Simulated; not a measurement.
Task: Rh (fcc (Cu type), Fm-3m) is relaxed with DFT-r²SCAN with PAW potentials. What lattice parameters of the conventional cell result?

Result: a = 3.800 Å.

Measured, for comparison: a (Å) 3.794 [static lattice; 0 K; as given in Daniel Mejia-Rodriguez, S. B. Trickey, Physical review. B. (2018), arXiv:1807.09216] against 3.800. The calculation is for a static lattice.

The r²SCAN relaxation kept the symmetry of its start. The run is not spin-polarised.

Potentials: the later of the program's two PAW sets.
